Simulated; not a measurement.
Chalcopyrite CuGaS2, treated with r²SCAN-D4 (plane waves, PAW).

Settings: plane-wave cutoff 560 eV, 10×10×10 k mesh, Fermi–Dirac smearing 0.01 eV, no spin polarisation, scalar-relativistic PAW data made under PBE.

The cell is scaled about its equilibrium volume (c/a stays at 1.979):

Shape and atoms are relaxed at each volume.

```json
[
 {"V (Å³/atom)": "17.617", "P (GPa)": "4.00", "direct gap at Γ (eV)": "1.553"},
 {"V (Å³/atom)": "17.984", "P (GPa)": "1.89", "direct gap at Γ (eV)": "1.435"},
 {"V (Å³/atom)": "18.351", "P (GPa)": "0.00", "direct gap at Γ (eV)": "1.322"},
 {"V (Å³/atom)": "18.718", "P (GPa)": "-1.68", "direct gap at Γ (eV)": "1.214"},
 {"V (Å³/atom)": "19.086", "P (GPa)": "-3.18", "direct gap at Γ (eV)": "1.111"}
]
```

A straight line through the gaps at Γ against ln V gives a volume deformation potential dE_g(Γ)/d ln V of -5.5 eV: the gap at Γ widens under compression.

Measured, for comparison: band gap 2.5 eV (temperature not stated, not corrected to a static lattice, direct or pseudo-direct at Γ; as tabulated in Ghosh et al. (2024), arXiv:2401.16805).

Spin–orbit coupling is not included.
